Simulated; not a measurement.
# SiH+ (triplet): trial inputs and their diagnosis at distance Si1–H2 = 3.364 Å

2 inputs are run for SiH+ (triplet) as typed; the log has to tell whether the result can be used and what must change.

Program: an electronic-structure code, Gaussian basis. Level of theory: the settings change from run to run. These are calculated values, not measurements.

17 further runs of the same task are left out: 2 for a known fault of the program, 12 that didn't finish, 3 set aside as unsound or not needed.

## (1) What is computed

The geometry derives from a PBE0/def2-TZVP stationary point (not a proven minimum). One bond is set to the value named and the two fragments are kept rigid.

2 atoms, charge 1, spin multiplicity 3.

Atoms are counted from 1 here; the program's logs count them from 0.

No contacts short enough for the rule that draws bonds.

## (2) Input 1

in.yaml reads:

```yaml
crystal:
  periodic: [false, false, false]
  atoms:
    - {symbol: Si, position_ang: [0.000000, 0.000000, 0.000000]}
    - {symbol: H, position_ang: [0.000000, 0.000000, 3.364000]}
basis:
  gaussian: {orbitals: def2-mTZVP}
total_charge: 1
magnetization: {spin_polarized: false, initial_magnetization: 2}
hamiltonian: {xc: pbe}
correlation: {method: sc_nevpt2, electrons: outside_noble_gas, active_space: {window: {electrons: 4, orbitals: 4}}}
```

On the command line:

```console
dft run in.yaml --threads 1 --pin off --events-out ev --progress --plain --max-ram 2393MiB
```

What it wrote:

```text
Error: invalid value for `correlation.active_space`: it starts from restricted Hartree–Fock orbitals; set hamiltonian.xc: hf without magnetization.spin_polarized
```

Run time: 0.03 s. Hardware: 1 thread of Intel Xeon Platinum 8259CL at 2.50GHz, shared host.

**Diagnosis.** The run was refused. An active space is asked on a functional's orbitals. To mend it, start from Hartree-Fock.

## (3) Input 2

in.yaml reads:

```yaml
crystal:
  periodic: [false, false, false]
  atoms:
    - {symbol: Si, position_ang: [0.000000, 0.000000, 0.000000]}
    - {symbol: H, position_ang: [0.000000, 0.000000, 3.364000]}
basis:
  gaussian: {orbitals: cc-pVDZ}
total_charge: 1
magnetization: {spin_polarized: false, initial_magnetization: 2}
correlation: {method: mp2, frozen_orbitals: {Si: 20}}
```

The command is unchanged.

What it wrote:

```text
Functional definition: HF
  name "HF"
  cite "Fock, Z. Phys. 61, 126 (1930) doi:10.1007/BF01340294"
  parent pbe
  exchange = exact_x
  correlation = 0
Error: "frozen_orbitals" has no count for H
```

Run time: 0.06 s. Hardware: 1 thread of Intel Xeon Platinum 8259CL at 2.50GHz, shared host.

What is wrong: The run was refused. The frozen-orbital counts are incomplete or too large. Cure: leave frozen_orbitals out, or give each element a count that its core has.

## (4) Summary

| input | level | ended | cause | time |
| --- | --- | --- | --- | --- |
| 1 | NEVPT2(4,4)/def2-mTZVP | refused | an active space is asked on a functional's orbitals | 0.03 s |
| 2 | MP2 on ROHF/cc-pVDZ | refused | the frozen-orbital counts are incomplete or too large | 0.06 s |

2 refused.
